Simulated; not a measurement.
# Propane (C3H8): one species, many methods

Aim: compute propane (C3H8) with functionals from several rungs and with coupled cluster, and see how far each lands from CCSD(T) at the basis-set limit for the atomisation energy.

The runs use an electronic-structure code, Gaussian basis; functionals in def2-TZVPP, the program's frozen cores in correlated methods.

The runs, in order: LDA (SPW92), PBE-D4, revPBE-D4, BLYP-D4, r2SCAN-D4, B97M-V, PBE0-D4, B3LYP-D4, r2SCANh-D4, r2SCAN0-D4, HSE06-D4, BHLYP-D4, CAM-B3LYP-D4, LC-ωPBE, ωB97X-V, ωB97M-V, B2PLYP, PBE-QIDH; CCSD(T)/def2-SVP; CCSD(T)/def2-TZVPP; CCSD(T)/def2-QZVPP; extrapolation to the limit; RPA on PBE.

## Step 1: The geometry

An earlier PBE0-D4 in a triple-zeta def2 set relaxation fixed the geometry.

SMILES `CCC`, 11 atoms, charge 0, spin multiplicity 1.

Atoms are counted from 1 here; the program's logs count them from 0.

Bond lengths: C1–C2 1.519 Å, C1–H4 1.094 Å, C1–H5 1.094 Å, C1–H6 1.093 Å, C2–C3 1.519 Å, C2–H7 1.095 Å, C2–H8 1.095 Å, C3–H9 1.093 Å, C3–H10 1.094 Å, C3–H11 1.094 Å. Angles: C2–C1–H4 111.1°, C2–C1–H5 111.1°, C2–C1–H6 111.7°, H4–C1–H5 107.4°, H4–C1–H6 107.7°, H5–C1–H6 107.7°, C1–C2–C3 112.7°, C1–C2–H7 109.5°, C1–C2–H8 109.5°, C3–C2–H7 109.5°, C3–C2–H8 109.5°, H7–C2–H8 106.0°, C2–C3–H9 111.7°, C2–C3–H10 111.1°, C2–C3–H11 111.1°, H9–C3–H10 107.7°, H9–C3–H11 107.7°, H10–C3–H11 107.4°.

As a file:

```mol
C3H8
  3D, bonds by distance, orders not assigned

 11 10  0  0  0  0  0  0  0  0999 V2000
   -0.8325    0.7243   -0.6585 C   0  0
   -0.1240    0.1851    0.5726 C   0  0
    0.9243   -0.8614    0.2345 C   0  0
   -1.3404   -0.0774   -1.2023 H   0  0
   -0.1223    1.1890   -1.3486 H   0  0
   -1.5817    1.4752   -0.3968 H   0  0
    0.3470    1.0121    1.1147 H   0  0
   -0.8610   -0.2447    1.2594 H   0  0
    1.4230   -1.2378    1.1308 H   0  0
    1.6927   -0.4488   -0.4257 H   0  0
    0.4750   -1.7157   -0.2802 H   0  0
  1  2  8  0
  2  3  8  0
  1  4  8  0
  1  5  8  0
  1  6  8  0
  2  7  8  0
  2  8  8  0
  3  9  8  0
  3 10  8  0
  3 11  8  0
M  END
```

## Step 2: LDA

This LDA is Slater exchange with PW92 correlation.

File in.yaml:

```yaml
crystal:
  periodic: [false, false, false]
  atoms:
    - {symbol: C, position_ang: [-0.832471, 0.724328, -0.658451]}
    - {symbol: C, position_ang: [-0.123983, 0.185079, 0.572577]}
    - {symbol: C, position_ang: [0.924269, -0.861368, 0.234508]}
    - {symbol: H, position_ang: [-1.340377, -0.077437, -1.202287]}
    - {symbol: H, position_ang: [-0.122274, 1.189008, -1.348558]}
    - {symbol: H, position_ang: [-1.581743, 1.475219, -0.396802]}
    - {symbol: H, position_ang: [0.346967, 1.012099, 1.114687]}
    - {symbol: H, position_ang: [-0.861034, -0.244707, 1.259369]}
    - {symbol: H, position_ang: [1.422973, -1.237792, 1.130780]}
    - {symbol: H, position_ang: [1.692711, -0.448772, -0.425656]}
    - {symbol: H, position_ang: [0.474973, -1.715657, -0.280157]}
basis:
  gaussian: {orbitals: def2-TZVPP}
hamiltonian: {xc: lda}
output: {orbitals: {seedname: orbitals}}
```

Run with:

```
$ dft run in.yaml --threads 2 --pin off --events-out ev --progress --plain --max-ram 32768MiB --backend cpu
```

After this run come: PBE-D4 (GGA); revPBE-D4 (GGA); BLYP-D4 (GGA); r2SCAN-D4 (meta-GGA); B97M-V (meta-GGA); B3LYP-D4 (hybrid); r2SCANh-D4 (hybrid); r2SCAN0-D4 (hybrid); HSE06-D4 (hybrid); BHLYP-D4 (hybrid); CAM-B3LYP-D4 (range-separated); LC-ωPBE (range-separated); ωB97X-V (range-separated); ωB97M-V (range-separated); B2PLYP (double hybrid); PBE-QIDH (double hybrid); CCSD(T) in def2-SVP; CCSD(T) in def2-TZVPP; CCSD(T) in def2-QZVPP; RPA on PBE orbitals.

Before running them: what should the planned runs give, taken together? Wanted: atomisation energy, CCSD(T)/CBS; farthest beyond LDA; mean size of error, GGA; mean size of error, meta-GGA; mean size of error, hybrid; mean size of error, range-separated; mean size of error, double hybrid; gap, smallest and largest; T1 diagnostic.

The runs gave:

| quantity | value |
| --- | --- |
| atomisation energy, CCSD(T)/CBS | 1005.8 kcal/mol |
| functionals within 5.0 kcal/mol (0.5 %) | BLYP-D4, r2SCAN-D4, B97M-V, B3LYP-D4, r2SCANh-D4, r2SCAN0-D4, LC-ωPBE, ωB97X-V, ωB97M-V, PBE-QIDH |
| farthest beyond LDA | BHLYP-D4 (-15.3 kcal/mol) |
| mean size of error, GGA | 7.7 kcal/mol |
| mean size of error, meta-GGA | 2.3 kcal/mol |
| mean size of error, hybrid | 5.7 kcal/mol |
| mean size of error, range-separated | 3.0 kcal/mol |
| mean size of error, double hybrid | 3.8 kcal/mol |
| gap, smallest and largest | 8.08 eV (LDA (SPW92)), 15.29 eV (LC-ωPBE) |
| T1 diagnostic | 0.0079 |
| triples share of the correlation energy | 3.4 % |

What this shows: The LDA atomisation energy is off by 122.3 kcal/mol (12 %): it overbinds. PBE-D4 misses by +13.2 kcal/mol. Double hybrids carry the basis error of their MP2 part in triple zeta, and no dispersion term here, so their miss is partly the set-up's. The rungs meta-GGA, range-separated, double hybrid miss on average by less than the doubt on the reference (5.0 kcal/mol), so they tie. Misses under about 5.0 kcal/mol are within the doubt on the reference itself, which lacks core-valence correlation, relativity and higher excitations. Hartree-Fock recovers 77 % of the binding; the rest is correlation. CCSD(T) in def2-SVP is off by -34.1 kcal/mol, worse than the median functional, from the basis alone. The gap grows from 8.1 to 15.3 eV across the functionals, mostly with the share of exact exchange. Against the measured enthalpy of formation, CCSD(T)/CBS is off by +2.0 kcal/mol and PBE-D4 by -11.2 kcal/mol. Left out at every level are anharmonicity, which would lower the calculated values a little, and the spin-orbit lowering of the C atoms, which would raise them a little; core-valence correlation, missing in the reference, would lower it.

**Sources of the measured values.**

Q: How long are the bonds?
A: The C–C bond length is $1.52226 \pm 0.00006$ Å [2]. The C–H lengths are $1.08940 \pm 0.00022$ Å for the methyl hydrogen in the plane of the carbon atoms, $1.09087 \pm 0.00010$ Å for the methyl hydrogens out of that plane, and $1.09184 \pm 0.00015$ Å in the methylene group [2].

Q: What are the bond angles?
A: The C–C–C angle is $112.070 \pm 0.006^\circ$ [2]. The H–C–H angle is $106.448 \pm 0.044^\circ$ in the methylene group and $107.642 \pm 0.031^\circ$ between the two out-of-plane methyl hydrogens [2].

Q: How was this structure obtained?
A: It is a semiexperimental equilibrium structure, from a weighted fit to the gas-phase rotational constants of six isotopologues, corrected with MP2 rovibrational terms [2]. A second fit, with a different weighting (IRLS), moves the bond lengths by up to about $0.0004$ Å [2], which is more than the uncertainties given above.

Q: What are the rotational constants?
A: For the vibrational ground state of the parent isotopologue, $A_0 = 29207.47$ MHz, $B_0 = 8445.97$ MHz and $C_0 = 7459.00$ MHz, quoted from earlier work [2]. Zero-point motion makes these constants lower, by roughly 1%, than those of the static equilibrium structure, to which the lengths and angles above already refer.

Q: How strongly does the molecule bind a positron?
A: Resonant annihilation of positrons in the low-pressure gas gives a binding energy of $16 \pm 3$ meV for the neutral molecule [1]. This is described as an improved measurement; an earlier one, quoted in the same paper, gave $10$ meV [1].

Sources

[1] "Effect of chlorination on positron binding to hydrocarbons: experiment and theory" (2021, arXiv:2104.05338)
[2] "Equilibrium Structures of Propane and 2,2-Difluoropropane and Comparison with Other Two-Top Molecules" (2024, doi:10.3390/molecules29204877)

Active Thermochemical Tables 1.112 reports, for the gas of C3H8 at 298.15 K: enthalpy of formation -104.39 ± 0.29 kJ/mol.

Cost: 22 of the runs behind this (inputs of 11 atoms) needed 1.5 s to 1.7 min of wall time each (median 4.2 s), on 2 threads (processor not recorded), plus one NVIDIA H100 GPU for one of the runs. For example: revPBE-D4/def2-TZVPP single point, 2 s on 2 threads; PBE0-D4/def2-TZVPP single point, 2.3 s on 2 threads; LC-wPBE/def2-TZVPP single point, 2.8 s on 2 threads; r2SCANh-D4/def2-TZVPP single point, 4.5 s on 2 threads; wB97M-V/def2-TZVPP single point, 11 s on 2 threads; PBE0-D4/def2-TZVP vibrational analysis, 1.7 min on 2 threads. This isn't a like-for-like benchmark. Some GPUs were shared, so the times are rough. The program was a development build.
